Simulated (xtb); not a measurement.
xtb input (GFN1-xTB):

```bash
xtb mol.xyz --gfn 1 --opt tight --chrg 0 --uhf 0
```
mol.xyz:
```
3

C     -0.00000000    -0.00000000    -0.73641303
N      0.00000000     0.00000000     0.42763309
H      0.00000000     0.00000000     1.42504654
```

Output:

```
-----------------------------------------------------------
     |                   =====================                   |
     |                           x T B                           |
     |                   =====================                   |
     |                         S. Grimme                         |
     |          Mulliken Center for Theoretical Chemistry        |
     |                    University of Bonn                     |
      -----------------------------------------------------------

   xtb is free software: you can redistribute it and/or modify it under
   the terms of the GNU Lesser General Public License as published by
   the Free Software Foundation, either version 3 of the License, or
   (at your option) any later version.

   xtb is distributed in the hope that it will be useful,
   but WITHOUT ANY WARRANTY; without even the implied warranty of
   MERCHANTABILITY or FITNESS FOR A PARTICULAR PURPOSE.  See the
   GNU Lesser General Public License for more details.

   Cite this work as:
   * C. Bannwarth, E. Caldeweyher, S. Ehlert, A. Hansen, P. Pracht,
     J. Seibert, S. Spicher, S. Grimme, WIREs Comput. Mol. Sci., 2020, 11,
     e01493. DOI: 10.1002/wcms.1493

   for GFN2-xTB:
   * C. Bannwarth, S. Ehlert and S. Grimme., J. Chem. Theory Comput., 2019,
     15, 1652-1671. DOI: 10.1021/acs.jctc.8b01176
   for GFN1-xTB:
   * S. Grimme, C. Bannwarth, P. Shushkov, J. Chem. Theory Comput., 2017,
     13, 1989-2009. DOI: 10.1021/acs.jctc.7b00118
   for GFN0-xTB:
   * P. Pracht, E. Caldeweyher, S. Ehlert, S. Grimme, ChemRxiv, 2019, preprint.
     DOI: 10.26434/chemrxiv.8326202.v1
   for GFN-FF:
   * S. Spicher and S. Grimme, Angew. Chem. Int. Ed., 2020, 59, 15665-15673.
     DOI: 10.1002/anie.202004239

   for ALPB and GBSA implicit solvation:
   * S. Ehlert, M. Stahn, S. Spicher, S. Grimme, J. Chem. Theory Comput.,
     2021, 17, 4250-4261. DOI: 10.1021/acs.jctc.1c00471

   for ddCOSMO and CPCM-X implicit solvation:
   * M. Stahn, S. Ehlert, S. Grimme, J. Phys. Chem. A,
     2023, XX, XXXX-XXXX. DOI: 10.1021/acs.jpca.3c04382

   for DFT-D4:
   * E. Caldeweyher, C. Bannwarth and S. Grimme, J. Chem. Phys., 2017,
     147, 034112. DOI: 10.1063/1.4993215
   * E. Caldeweyher, S. Ehlert, A. Hansen, H. Neugebauer, S. Spicher,
     C. Bannwarth and S. Grimme, J. Chem. Phys., 2019, 150, 154122.
     DOI: 10.1063/1.5090222
   * E. Caldeweyher, J.-M. Mewes, S. Ehlert and S. Grimme, Phys. Chem. Chem. Phys.
     2020, 22, 8499-8512. DOI: 10.1039/D0CP00502A

   for sTDA-xTB:
   * S. Grimme and C. Bannwarth, J. Chem. Phys., 2016, 145, 054103.
     DOI: 10.1063/1.4959605

   in the mass-spec context:
   * V. Asgeirsson, C. Bauer and S. Grimme, Chem. Sci., 2017, 8, 4879.
[...]
         8                         -0.1188891              -3.2351
         9                          0.3375945               9.1864
        10                          1.0817838              29.4368
      -------------------------------------------------------------
                  HL-Gap            0.1983687 Eh            5.3979 eV
             Fermi-level           -0.3180724 Eh           -8.6552 eV

 SCC (total)                   0 d,  0 h,  0 min,  0.000 sec
 SCC setup                      ...        0 min,  0.000 sec (  5.212%)
 Dispersion                     ...        0 min,  0.000 sec (  0.970%)
 classical contributions        ...        0 min,  0.000 sec (  0.544%)
 integral evaluation            ...        0 min,  0.000 sec ( 33.635%)
 iterations                     ...        0 min,  0.000 sec ( 13.005%)
 molecular gradient             ...        0 min,  0.000 sec ( 40.528%)
 printout                       ...        0 min,  0.000 sec (  5.017%)

         :::::::::::::::::::::::::::::::::::::::::::::::::::::
         ::                     SUMMARY                     ::
         :::::::::::::::::::::::::::::::::::::::::::::::::::::
         :: total energy              -5.748931841726 Eh    ::
         :: gradient norm              0.000023510666 Eh/a0 ::
         :: HOMO-LUMO gap              5.397886864204 eV    ::
         ::.................................................::
         :: SCC energy                -5.858033024846 Eh    ::
         :: -> electrostatic           0.007651176265 Eh    ::
         :: repulsion energy           0.109449348004 Eh    ::
         :: dispersion energy         -0.000348164884 Eh    ::
         :: halogen bond corr.         0.000000000000 Eh    ::
         :: add. restraining           0.000000000000 Eh    ::
         :: total charge               0.000000000000 e     ::
         :::::::::::::::::::::::::::::::::::::::::::::::::::::

           -------------------------------------------------
          |                Property Printout                |
           -------------------------------------------------

    * Orbital Energies and Occupations

         #    Occupation            Energy/Eh            Energy/eV
      -------------------------------------------------------------
         1        2.0000           -0.7743759             -21.0718
         2        2.0000           -0.6164982             -16.7758
         3        2.0000           -0.4988861             -13.5754
         4        2.0000           -0.4988861             -13.5754
         5        2.0000           -0.4172568             -11.3541 (HOMO)
         6                         -0.2188881              -5.9562 (LUMO)
         7                         -0.2188881              -5.9562
         8                         -0.1188891              -3.2351
         9                          0.3375945               9.1864
        10                          1.0817838              29.4368
      -------------------------------------------------------------
                  HL-Gap            0.1983687 Eh            5.3979 eV
             Fermi-level           -0.3180724 Eh           -8.6552 eV

  Mulliken/CM5 charges         n(s)   n(p)   n(d)
     1C    -0.00420  0.10913   1.547  2.457  0.000
     2N    -0.23820 -0.54455   1.443  3.795  0.000
     3H     0.24240  0.43541   0.758  0.000  0.000

Wiberg/Mayer (AO) data.
largest (>0.10) Wiberg bond orders for each atom

 ---------------------------------------------------------------------------
     #   Z sym  total        # sym  WBO       # sym  WBO       # sym  WBO
 ---------------------------------------------------------------------------
     1   6 C    2.698 --     2 N    2.652
     2   7 N    3.550 --     1 C    2.652     3 H    0.898
     3   1 H    0.945 --     2 N    0.898
 ---------------------------------------------------------------------------

Topologies differ in total number of bonds
Writing topology from bond orders to xtbtopo.mol

 dipole moment from electron density (au)
     X       Y       Z
  -0.0000  -0.0000   1.2452  total (Debye):    3.165

           -------------------------------------------------
          |                Geometry Summary                 |
           -------------------------------------------------

      molecular mass/u    :       27.0253799
   center of mass at/Å    :       -0.0000000       0.0000000      -0.0519166
  moments of inertia/u·Å² :        0.1504163E-31   0.1098187E+02   0.1098187E+02
rotational constants/cm⁻¹ :        0.1120732E+34   0.1535042E+01   0.1535042E+01

 * 2 selected distances

     #   Z          #   Z                                           value/Å
     1   6 C        2   7 N                                       1.1601491 (max)
     2   7 N        3   1 H                                       0.9969131 (min)

 * 2 distinct bonds (by element types)

   Z      Z             #   av. dist./Å        max./Å        min./Å
   1 H    7 N           1     0.9969131     0.9969131     0.9969131
   6 C    7 N           1     1.1601491     1.1601491     1.1601491

optimized geometry written to: xtbopt.xyz

           -------------------------------------------------
          | TOTAL ENERGY               -5.748931841726 Eh   |
Note: The following floating-point exceptions are signalling: IEEE_UNDERFLOW_FLAG IEEE_DENORMAL
normal termination of xtb
          | GRADIENT NORM               0.000023510666 Eh/α |
          | HOMO-LUMO GAP               5.397886864204 eV   |
           -------------------------------------------------

------------------------------------------------------------------------
------------------------------------------------------------------------
 total:
 SCF:
 ANC optimizer:
```
